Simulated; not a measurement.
# B₂ (triplet): correlated methods under varied settings at distance B1–B2 = 1.432 Å

What do other methods and options give for B₂ (triplet) at this geometry, and how long do they take?

The runs use an electronic-structure code, Gaussian basis; the settings change from run to run.

13 further runs of the same task are left out: 10 that didn't finish, 3 set aside as unsound or not needed.

## 1. The geometry

The geometry derives from a PBE0/def2-TZVP stationary point (not a proven minimum). One bond is set to the value named and the two fragments are kept rigid.

2 atoms, charge 0, spin multiplicity 3.

Atoms are counted from 1 here; the program's logs count them from 0.

Bond lengths: B1–B2 1.432 Å.

## 2. CISD/6-31++G**

Contents of in.yaml:

```yaml
crystal:
  periodic: [false, false, false]
  atoms:
    - {symbol: B, position_ang: [0.000000, 0.000000, 0.000000]}
    - {symbol: B, position_ang: [0.000000, 0.000000, 1.432000]}
basis:
  gaussian: {orbitals: "6-31++G**", point_charges: [{charge: 0.50, position_ang: [3.223, 0.771, -0.379]}]}
magnetization: {spin_polarized: false, initial_magnetization: 2}
correlation: {active_space: {ras: {orbitals: [2, 2, 32], electrons: 6, max_holes: 2, max_particles: 2}, fixed_orbitals: true}}
scf: {lower_state_search: light}
```

Run with:

```console
$ dft run in.yaml --threads 1 --pin off --events-out ev --progress --plain --max-ram 2393MiB
```

The program printed:

```text
Functional definition: HF
  name "HF"
  cite "Fock, Z. Phys. 61, 126 (1930) doi:10.1007/BF01340294"
  parent pbe
  exchange = exact_x
  correlation = 0
328 factors; integrals over basis functions are off by at most 1.4e-3 eV
mean field evaluation 1: about -1334.5408 eV, gradient 6.9e0 eV
mean field evaluation 2: about -1334.5529 eV, gradient 6.9e0 eV
mean field evaluation 4: about -1334.9652 eV, gradient 1.9e0 eV
mean field evaluation 8: about -1335.0055 eV, gradient 2.7e-1 eV
mean field evaluation 16: about -1335.0502 eV, gradient 4.5e-1 eV
mean field evaluation 32: about -1335.3387 eV, gradient 3.4e-2 eV
mean field evaluation 64: about -1334.2691 eV, gradient 5.5e0 eV
mean field evaluation 96: about -1335.1024 eV, gradient 1.2e-3 eV
mean field evaluation 128: about -1335.2756 eV, gradient 3.7e-1 eV
mean field evaluation 160: about -1335.2839 eV, gradient 1.1e0 eV
mean field evaluation 192: about -1335.2784 eV, gradient 1.1e0 eV
mean field -1335.36993355 eV, -49.0739399117 hartree, gradient 2.2e-6 eV, S^2 2.000000; 24 other end points of the search recorded, 0 dependent functions left out
reference -1335.36993355 eV, -49.0739399117 hartree; 6, 4 occupied and 32, 34 virtual orbitals, 328 factors
state -1338.71052172 eV, -49.1967042628 hartree
Total energy: -1338.71052172 eV, -49.1967042628 hartree
```

It took 1.3 s on 1 thread of Arm Neoverse V1, shared host.

From the report: 40,976 determinants.

## 3. CASSCF(6,6)/def2-SVP

Contents of in.yaml:

```yaml
crystal:
  periodic: [false, false, false]
  atoms:
    - {symbol: B, position_ang: [0.000000, 0.000000, 0.000000]}
    - {symbol: B, position_ang: [0.000000, 0.000000, 1.432000]}
basis:
  gaussian: {orbitals: def2-SVP}
magnetization: {spin_polarized: false, initial_magnetization: 2}
correlation: {active_space: {window: {electrons: 6, orbitals: 6}}}
```

Launched as before.

The program printed:

```text
Functional definition: HF
  name "HF"
  cite "Fock, Z. Phys. 61, 126 (1930) doi:10.1007/BF01340294"
  parent pbe
  exchange = exact_x
  correlation = 0
290 factors; integrals over basis functions are off by at most 6.5e-4 eV
mean field evaluation 1: about -1333.1257 eV, gradient 6.4e0 eV
mean field evaluation 2: about -1333.1285 eV, gradient 6.4e0 eV
mean field evaluation 4: about -1333.5025 eV, gradient 8.1e-1 eV
mean field evaluation 8: about -1333.5088 eV, gradient 3.0e-4 eV
mean field evaluation 16: about -1333.9870 eV, gradient 9.8e-6 eV
mean field evaluation 32: about -1333.9885 eV, gradient 2.7e-1 eV
mean field evaluation 64: about -1333.4402 eV, gradient 2.9e-1 eV
mean field evaluation 96: about -1333.9099 eV, gradient 2.2e0 eV
mean field evaluation 128: about -1333.4326 eV, gradient 4.2e-1 eV
mean field -1333.98696963 eV, -49.0231169249 hartree, gradient 9.8e-6 eV, S^2 2.000000; 17 other end points of the search recorded, 0 dependent functions left out
reference -1333.98696963 eV, -49.0231169249 hartree; 6, 4 occupied and 22, 24 virtual orbitals, 290 factors
state -1336.13689029 eV, -49.1021250519 hartree
Total energy: -1336.13689029 eV, -49.1021250519 hartree
```

Run time: 0.54 s. Hardware: 1 thread of Arm Neoverse V1, shared host.

From the report: 400 determinants; active occupations 1.99, 1.55, 1.00, 0.98, 0.44, 0.04.

## 4. CCSDT(Q) on ROHF/STO-3G

Contents of in.yaml:

```yaml
crystal:
  periodic: [false, false, false]
  atoms:
    - {symbol: B, position_ang: [0.000000, 0.000000, 0.000000]}
    - {symbol: B, position_ang: [0.000000, 0.000000, 1.432000]}
basis:
  gaussian: {orbitals: STO-3G}
magnetization: {spin_polarized: false, initial_magnetization: 2}
correlation: {method: ccsdt_q, electrons: outside_noble_gas}
```

Same command.

The program printed, shortened:

```text
Functional definition: HF
  name "HF"
  cite "Fock, Z. Phys. 61, 126 (1930) doi:10.1007/BF01340294"
  parent pbe
[...]
150 factors; integrals over basis functions are off by at most 2.2e-8 eV
[...]
mean field -1315.91578368 eV, -48.3590130905 hartree, gradient 2.1e-6 eV, S^2 2.000000; 16 other end points of the search recorded, 0 dependent functions left out
[...]
determinant -1315.91578368 eV, -48.3590130905 hartree, with singles and doubles -1318.16604195 eV, -48.4417085565 hartree
determinant -1315.66694639 eV, -48.3498684886 hartree, with singles and doubles -1318.07104198 eV, -48.4382173722 hartree
determinant -1315.45961147 eV, -48.3422490711 hartree, with singles and doubles -1319.72679027 eV, -48.4990649996 hartree
determinant -1315.22021542 eV, -48.3334514286 hartree, with singles and doubles -1318.06209475 eV, -48.4378885676 hartree
determinant -1314.60317935 eV, -48.3107757712 hartree, with singles and doubles -1318.12081260 eV, -48.4400464086 hartree
determinant -1312.67459303 eV, -48.2399015310 hartree, with singles and doubles -1315.66377498 eV, -48.3497519416 hartree
determinant -1315.45961147 eV, -48.3422490711 hartree, with singles and doubles -1319.69436551 eV, -48.4978734117 hartree
[...]
unrestricted determinant -1317.90636452 eV, -48.4321655870 hartree, S^2 2.9294
2 core orbitals not correlated: weight in the atoms' cores, before any rotation towards them, 1.000 or more for the frozen orbitals, at most 0.000 for the correlated occupied ones
reference -1315.45961147 eV, -48.3422490711 hartree; 4, 2 occupied and 4, 6 virtual orbitals, 150 factors
second order -3.11282840 eV of doubles, -0.01433216 eV of singles
cycle   1  -4.23474967 eV  change    4.4e-6 eV  update   5.6e-2
[...]
cycle  22  -4.48300169 eV  change    1.8e-7 eV  update   1.7e-7
perturbative correction -0.05306686 eV, -0.0019501710 hartree
WARN: these amplitudes may be one of several solutions (largest doubles amplitude 0.47, level shift 3.00 eV)
Total energy: -1319.99568002 eV, -48.5089465156 hartree
```

It took 2.3 s on 1 thread of Arm Neoverse V1, shared host.

From the report: correlation -4.5361 eV; T1 0.046; largest double amplitude 0.47. The report flags that the cluster equations may have other roots.

## 5. NEVPT2(2,8)/cc-pVDZ

Contents of in.yaml:

```yaml
crystal:
  periodic: [false, false, false]
  atoms:
    - {symbol: B, position_ang: [0.000000, 0.000000, 0.000000]}
    - {symbol: B, position_ang: [0.000000, 0.000000, 1.432000]}
basis:
  gaussian: {orbitals: cc-pVDZ, point_charges: [{charge: -0.50, position_ang: [3.562, 0.269, -0.222]}]}
magnetization: {spin_polarized: false, initial_magnetization: 2}
correlation: {method: sc_nevpt2, electrons: outside_noble_gas, active_space: {window: {electrons: 2, orbitals: 8}}}
output: {forces: true}
```

The command is unchanged.

The program printed, shortened:

```text
Functional definition: HF
  name "HF"
  cite "Fock, Z. Phys. 61, 126 (1930) doi:10.1007/BF01340294"
  parent pbe
[...]
266 factors; integrals over basis functions are off by at most 1.2e-3 eV
[...]
mean field -1335.40727875 eV, -49.0753123226 hartree, gradient 2.4e-6 eV, S^2 2.000000; 27 other end points of the search recorded, 0 dependent functions left out
reference -1335.40727875 eV, -49.0753123226 hartree; 6, 4 occupied and 22, 24 virtual orbitals, 266 factors
state -1335.58799798 eV, -49.0819536319 hartree
state -1335.58799798 eV, -49.0819536319 hartree; corrected -1337.84400545 eV, -49.1648603772 hartree
state -1335.54457115 eV, -49.0803577251 hartree
state -1335.54457115 eV, -49.0803577251 hartree; corrected -1337.90157078 eV, -49.1669758638 hartree
state -1335.54457115 eV, -49.0803577251 hartree; corrected -1337.90157078 eV, -49.1669758638 hartree
[...]
WARN: the results are in doubt because another end's mean lies 0.043 eV lower, and its corrected mean 0.058 eV higher
Total energy: -1337.90157078 eV, -49.1669758638 hartree
Atom 0 at     0.000000     0.000000     0.000000 Å, force     0.202649     0.015304    -7.591814 eV/Å
Atom 1 at     0.000000     0.000000     1.432000 Å, force    -0.074349    -0.005615     7.613708 eV/Å
Dipole moment:     0.365809     0.027626    -0.082690 e Å
In doubt: another end's mean lies 0.043 eV lower, and its corrected mean 0.058 eV higher
```

Run time: 2.8 s. Hardware: 1 thread of Arm Neoverse V1, shared host.

From the report: 64 determinants; active occupations 0.99, 0.99, 0.00, 0.00, 0.00, 0.00, 0.00, 0.00. Mind the lines of doubt at the end of the log.

## 6. BCCD(T)/def2-SVP

Contents of in.yaml:

```yaml
crystal:
  periodic: [false, false, false]
  atoms:
    - {symbol: B, position_ang: [0.000000, 0.000000, 0.000000]}
    - {symbol: B, position_ang: [0.000000, 0.000000, 1.432000]}
basis:
  gaussian: {orbitals: def2-SVP}
magnetization: {spin_polarized: false, initial_magnetization: 2}
hamiltonian: {xc: {name: PBE0}}
correlation: {method: bccd_t, electrons: all}
```

The command is unchanged.

The program printed, shortened:

```text
Functional definition: PBE0
  name "PBE0"
  cite "Adamo & Barone, J. Chem. Phys. 110, 6158 (1999) doi:10.1063/1.478522"
  cite "Perdew, Burke & Ernzerhof, Phys. Rev. Lett. 77, 3865 (1996) doi:10.1103/PhysRevLett.77.3865"
  parent pbe
[...]
290 factors; integrals over basis functions are off by at most 6.5e-4 eV
[...]
mean field -1340.52241016 eV, -49.2632899346 hartree, gradient 7.1e-6 eV, S^2 2.000000; 4 other end points of the search recorded, 0 dependent functions left out
[...]
unrestricted determinant -1335.72571149 eV, -49.0870145098 hartree, S^2 2.9496
reference -1333.35380980 eV, -48.9998487304 hartree; 6, 4 occupied and 22, 24 virtual orbitals, 290 factors
second order -4.38450243 eV of doubles, -0.17309203 eV of singles
cycle   1  -4.57236735 eV  change   -5.2e-1 eV  update   1.0e-1
[...]
cycle  13  -5.07172047 eV  change   -1.6e-6 eV  update   2.5e-6
perturbative correction -0.44082550 eV, -0.0162000384 hartree
WARN: the results are in doubt because among natural orbitals full CI differs from the method by -0.092 eV
Total energy: -1338.86635577 eV, -49.2024310583 hartree
In doubt: among natural orbitals full CI differs from the method by -0.092 eV
```

It took 2 s on 1 thread of Arm Neoverse V1, shared host.

From the report: correlation -5.5125 eV; largest double amplitude 0.38. Mind the lines of doubt at the end of the log.

## 7. CCSD on ROHF/cc-pVTZ

Contents of in.yaml:

```yaml
crystal:
  periodic: [false, false, false]
  atoms:
    - {symbol: B, position_ang: [0.000000, 0.000000, 0.000000]}
    - {symbol: B, position_ang: [0.000000, 0.000000, 1.432000]}
basis:
  gaussian: {orbitals: cc-pVTZ}
magnetization: {spin_polarized: false, initial_magnetization: 2}
correlation: {method: ccsd, electrons: outside_noble_gas}
scf: {lower_state_search: off}
```

Same command.

The program printed, shortened:

```text
Functional definition: HF
  name "HF"
  cite "Fock, Z. Phys. 61, 126 (1930) doi:10.1007/BF01340294"
  parent pbe
[...]
358 factors; integrals over basis functions are off by at most 8.5e-4 eV
[...]
mean field -1335.23480165 eV, -49.0689739061 hartree, gradient 2.1e-6 eV, S^2 2.000000; 0 other end points of the search recorded, 0 dependent functions left out
2 core orbitals not correlated: weight in the atoms' cores, before any rotation towards them, 1.000 or more for the frozen orbitals, at most 0.000 for the correlated occupied ones
reference -1335.23480165 eV, -49.0689739061 hartree; 4, 2 occupied and 54, 56 virtual orbitals, 358 factors
second order -4.50744181 eV of doubles, -0.05160546 eV of singles
cycle   1  -4.80159411 eV  change   -4.3e-1 eV  update   1.0e-1
[...]
cycle  12  -5.28173328 eV  change    2.8e-6 eV  update   2.9e-6
WARN: these amplitudes may be one of several solutions (largest doubles amplitude 0.34, level shift 0.78 eV)
Total energy: -1340.51653494 eV, -49.2630740243 hartree
Checks for a lower state left out: stability, starts, cluster_reference, orbital_swaps, neighbouring_geometries, increment
```

Wall time 0.69 s (1 thread of Arm Neoverse V1, shared host).

From the report: correlation -5.2817 eV; T1 0.040; largest double amplitude 0.34. The report flags that the cluster equations may have other roots.

## 8. CCSD(T) on UHF/cc-pVTZ-DK

Contents of in.yaml:

```yaml
crystal:
  periodic: [false, false, false]
  atoms:
    - {symbol: B, position_ang: [0.000000, 0.000000, 0.000000]}
    - {symbol: B, position_ang: [0.000000, 0.000000, 1.432000]}
basis:
  gaussian: {orbitals: cc-pVTZ-DK}
magnetization: {spin_polarized: true, initial_magnetization: 2}
correlation: {method: ccsd_t, electrons: valence, diis_vectors: 2}
```

Same command.

The program printed, shortened:

```text
Functional definition: HF
  name "HF"
  cite "Fock, Z. Phys. 61, 126 (1930) doi:10.1007/BF01340294"
  parent pbe
[...]
358 factors; integrals over basis functions are off by at most 8.5e-4 eV
[...]
mean field -1337.67468762 eV, -49.1586380614 hartree, gradient 2.3e-6 eV, S^2 2.938920; 21 other end points of the search recorded, 0 dependent functions left out
determinant -1337.67468762 eV, -49.1586380614 hartree, with singles and doubles -1341.04046916 eV, -49.2823282519 hartree
determinant -1337.03574449 eV, -49.1351573346 hartree, with singles and doubles -1340.46331627 eV, -49.2611182744 hartree
determinant -1335.94445370 eV, -49.0950531377 hartree, with singles and doubles -1339.65542957 eV, -49.2314289856 hartree
determinant -1335.80556003 eV, -49.0899488896 hartree, with singles and doubles -1339.88134382 eV, -49.2397311810 hartree
[...]
determinant -1334.25929373 eV, -49.0331246511 hartree, with singles and doubles -1339.89930763 eV, -49.2403913390 hartree
determinant -1335.69281362 eV, -49.0858055354 hartree, with singles and doubles -1341.00453827 eV, -49.2810078160 hartree
determinant -1337.67468762 eV, -49.1586380614 hartree, with singles and doubles -1341.04232298 eV, -49.2823963785 hartree
determinant -1335.69281362 eV, -49.0858055354 hartree, with singles and doubles -1340.88554851 eV, -49.2766350229 hartree
2 core orbitals not correlated: weight in the atoms' cores, before any rotation towards them, 1.000 or more for the frozen orbitals, at most 0.000 for the correlated occupied ones
reference -1337.67468762 eV, -49.1586380614 hartree; 4, 2 occupied and 54, 56 virtual orbitals, 358 factors
second order -2.56230150 eV of doubles, -0.00000000 eV of singles
cycle   1  -3.36763424 eV  change    1.1e-6 eV  update   2.8e-6
perturbative correction -0.22752559 eV, -0.0083614113 hartree
Total energy: -1341.26984745 eV, -49.2907577484 hartree
Relativity: scalar
```

Run time: 6.5 s. Hardware: 1 thread of Arm Neoverse V1, shared host.

From the report: ⟨S²⟩ of the determinant 2.939 (pure triplet: 2.00); correlation -3.5952 eV; T1 0.053; largest double amplitude 0.12. The determinant is far from a pure spin state, so its energy mixes those of several spin states (harmless only where they are near-degenerate, as at dissociation).

## 9. BCCD(T) on ROHF/6-31G*

Contents of in.yaml:

```yaml
crystal:
  periodic: [false, false, false]
  atoms:
    - {symbol: B, position_ang: [0.000000, 0.000000, 0.000000]}
    - {symbol: B, position_ang: [0.000000, 0.000000, 1.432000]}
basis:
  gaussian: {orbitals: "6-31G*"}
magnetization: {spin_polarized: false, initial_magnetization: 2}
correlation: {method: bccd_t, electrons: valence}
accuracy: high
scf: {lower_state_search: full}
output: {forces: true}
```

Same command.

The program printed, shortened:

```text
Functional definition: HF
  name "HF"
  cite "Fock, Z. Phys. 61, 126 (1930) doi:10.1007/BF01340294"
  parent pbe
[...]
544 factors; integrals over basis functions are off by at most 2.8e-9 eV
[...]
mean field -1335.00122377 eV, -49.0603900772 hartree, gradient 3.8e-8 eV, S^2 2.000000; 25 other end points of the search recorded, 0 dependent functions left out
[...]
determinant -1335.00122377 eV, -49.0603900772 hartree, with singles and doubles -1338.22116071 eV, -49.1787205773 hartree
determinant -1334.89037532 eV, -49.0563164717 hartree, with singles and doubles -1338.58721153 eV, -49.1921726966 hartree
determinant -1334.80680622 eV, -49.0532453639 hartree, with singles and doubles -1338.49867367 eV, -49.1889189903 hartree
determinant -1334.75976991 eV, -49.0515168117 hartree, with singles and doubles -1339.66364623 eV, -49.2317309424 hartree
[...]
unrestricted determinant -1336.87065823 eV, -49.1290905264 hartree, S^2 2.9357
2 core orbitals not correlated: weight in the atoms' cores, before any rotation towards them, 1.000 or more for the frozen orbitals, at most 0.000 for the correlated occupied ones
reference -1334.75976991 eV, -49.0515168117 hartree; 4, 2 occupied and 24, 26 virtual orbitals, 544 factors
second order -4.01226105 eV of doubles, -0.04761353 eV of singles
cycle   1  -4.85403752 eV  change    5.1e-2 eV  update   1.4e-2
[...]
cycle  34  -4.86593865 eV  change   4.4e-10 eV  update  5.4e-10
perturbative correction -0.42608247 eV, -0.0156582419 hartree
WARN: the results are in doubt because among natural orbitals full CI differs from the method by -0.095 eV
[...]
Total energy: -1340.05179104 eV, -49.2459950009 hartree
Atom 0 at     0.000000     0.000000     0.000000 Å, force     0.000000     0.000000    -5.800470 eV/Å
Atom 1 at     0.000000     0.000000     1.432000 Å, force    -0.000000    -0.000000     5.800470 eV/Å
Dipole moment:     0.000000    -0.000000     0.000000 e Å
In doubt: among natural orbitals full CI differs from the method by -0.095 eV
```

Run time: 4.2 s. Hardware: 1 thread of Arm Neoverse V1, shared host.

From the report: correlation -5.2920 eV; largest double amplitude 0.37. The program marks this result as in doubt; its last lines say why.

## 10. CCSDT(Q)/B on ROHF/6-31G*

Edit in.yaml of step 9 so:

```diff
@@ -8,5 +8,3 @@
 magnetization: {spin_polarized: false, initial_magnetization: 2}
-correlation: {method: bccd_t, electrons: valence}
-accuracy: high
-scf: {lower_state_search: full}
+correlation: {method: ccsdt_q_b, electrons: outside_noble_gas}
 output: {forces: true}
```

Same command.

The program printed, shortened:

```text
Functional definition: HF
  name "HF"
  cite "Fock, Z. Phys. 61, 126 (1930) doi:10.1007/BF01340294"
  parent pbe
[...]
485 factors; integrals over basis functions are off by at most 1.3e-7 eV
[...]
mean field -1335.00122375 eV, -49.0603900765 hartree, gradient 2.9e-6 eV, S^2 2.000000; 18 other end points of the search recorded, 0 dependent functions left out
[...]
determinant -1335.00122375 eV, -49.0603900765 hartree, with singles and doubles -1338.22063976 eV, -49.1787014326 hartree
determinant -1334.89037531 eV, -49.0563164714 hartree, with singles and doubles -1338.58722005 eV, -49.1921730100 hartree
determinant -1334.75976991 eV, -49.0515168113 hartree, with singles and doubles -1339.66364672 eV, -49.2317309602 hartree
determinant -1334.60533630 eV, -49.0458414811 hartree, with singles and doubles -1338.55384591 eV, -49.1909465327 hartree
[...]
unrestricted determinant -1336.87065821 eV, -49.1290905259 hartree, S^2 2.9357
2 core orbitals not correlated: weight in the atoms' cores, before any rotation towards them, 1.000 or more for the frozen orbitals, at most 0.000 for the correlated occupied ones
reference -1334.75976991 eV, -49.0515168113 hartree; 4, 2 occupied and 24, 26 virtual orbitals, 485 factors
second order -4.01226105 eV of doubles, -0.04761354 eV of singles
cycle   1  -4.90470704 eV  change    9.2e-6 eV  update   7.1e-2
[...]
cycle  10  -5.33824774 eV  change    6.7e-8 eV  update   5.0e-8
perturbative correction -0.03606468 eV, -0.0013253526 hartree
WARN: these amplitudes may be one of several solutions (largest doubles amplitude 0.42, level shift 1.53 eV)
[...]
Total energy: -1340.13408232 eV, -49.2490191498 hartree
Atom 0 at     0.000000     0.000000     0.000000 Å, force     0.000000    -0.000000    -5.910903 eV/Å
Atom 1 at     0.000000     0.000000     1.432000 Å, force     0.000000     0.000000     5.910903 eV/Å
Dipole moment:    -0.000000     0.000000    -0.000000 e Å
```

Run time: 28 s. Hardware: 1 thread of Arm Neoverse V1, shared host; peak memory 0.31 GiB.

From the report: correlation -5.3743 eV; T1 0.038; largest double amplitude 0.42. The report flags that the cluster equations may have other roots.

## 11. The runs in one table

 † marks a result that the program doubts.

```
                                        level         correlated  functions  energy (eV)    time
       CISD/6-31++G** (beside a point charge)  outside noble gas         38   -1338.7105   1.3 s
                         CASSCF(6,6)/def2-SVP                            28   -1336.1369  0.54 s
                    CCSDT(Q) on ROHF/STO-3G †  outside noble gas         10   -1319.9957   2.3 s
NEVPT2(2,8)/cc-pVDZ (beside a point charge) †  outside noble gas         28   -1337.9016   2.8 s
        BCCD(T)/def2-SVP (on PBE0 orbitals) †                all         28   -1338.8664     2 s
                       CCSD on ROHF/cc-pVTZ †  outside noble gas         60   -1340.5165  0.69 s
                    CCSD(T) on UHF/cc-pVTZ-DK            valence         60   -1341.2698   6.5 s
                     BCCD(T) on ROHF/6-31G* †            valence         30   -1340.0518   4.2 s
                  CCSDT(Q)/B on ROHF/6-31G* †  outside noble gas         30   -1340.1341    28 s
```

## 12. Summary of results

| quantity | value |
| --- | --- |
| runs | 9 |
| quickest | CASSCF(6,6)/def2-SVP, 0.54 s |
| slowest | CCSDT(Q)/B on ROHF/6-31G* †, 28 s |

In words: Total energies in different bases, with other cores or another treatment of relativity can't be set against each other. CCSDT(Q)/B on ROHF/6-31G* † took 52 times as long as CASSCF(6,6)/def2-SVP; the jobs differ in more than the method.
